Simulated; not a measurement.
Relaxed-ion elastic tensor of Ba (bcc (W type), Im-3m) in GPa (Voigt order), the unnamed program at the LDA level (PAW); density 4.25 g/cm³, 53.63 Å³ per atom.

```
13.9   8.4   8.4   0.0   0.0   0.0
 8.4  13.9   8.4   0.0   0.0   0.0
 8.4   8.4  13.9   0.0   0.0   0.0
 0.0   0.0   0.0  12.0   0.0   0.0
 0.0   0.0   0.0   0.0  12.0   0.0
 0.0   0.0   0.0   0.0   0.0  12.0
```

**Question.** Is the crystal mechanically stable?

**Answer.** Yes: the smallest eigenvalue of C is 5.5 GPa.

**Question.** Work out the Voigt, Reuss and Hill averages.

**Answer.** K_V = 10.2, K_R = 10.2, K_H = 10.2; G_V = 8.3, G_R = 5.1, G_H = 6.7 GPa.

**Question.** Give Young's modulus, Poisson's ratio, Pugh's ratio and the universal anisotropy index.

**Answer.** E = 9KG/(3K + G) = 16.6 GPa; ν = 0.23; K/G = 1.52 (brittle by the Pugh limit of 1.75); A_U = 5G_V/G_R + K_V/K_R − 6 = 3.11.

**Question.** Estimate the sound speeds and the Debye temperature.

**Answer.** v_l = √((K + 4G/3)/ρ) = 2120 m/s, v_t = √(G/ρ) = 1260 m/s, mean 1390 m/s; Θ = (h/k)(3n/4πV)^(1/3) v_m = 110 K.

**Question.** Give the Zener ratio and Young's modulus along [100], [110] and [111].

**Answer.** A = 2C44/(C11 − C12) = 4.37; 1/E = S11 − 2(S11 − S12 − S44/2)Γ with Γ = 0, 1/4, 1/3 gives 7.6, 16.2, 25.9 GPa.

The LDA relaxation kept the symmetry of its start. The volume lies 14 % below the measured one (static lattice; 0 K; as given in Gábor I. Csonka, John P. Perdew, Adrienn Ruzsinszky et al., Physical Review B (2009), arXiv:0903.4037). As this level gives no gap, shear constants depend on the k-mesh and smearing (Fermi–Dirac, 0.1 eV here). Scalar-relativistic: spin–orbit coupling is off unless named, which matters more the heavier the elements.

Potentials: the earlier of the program's two PAW sets. The files were generated under PBE; for other functionals the program regenerates the frozen cores, and for LDA and PBEsol the local potential too.
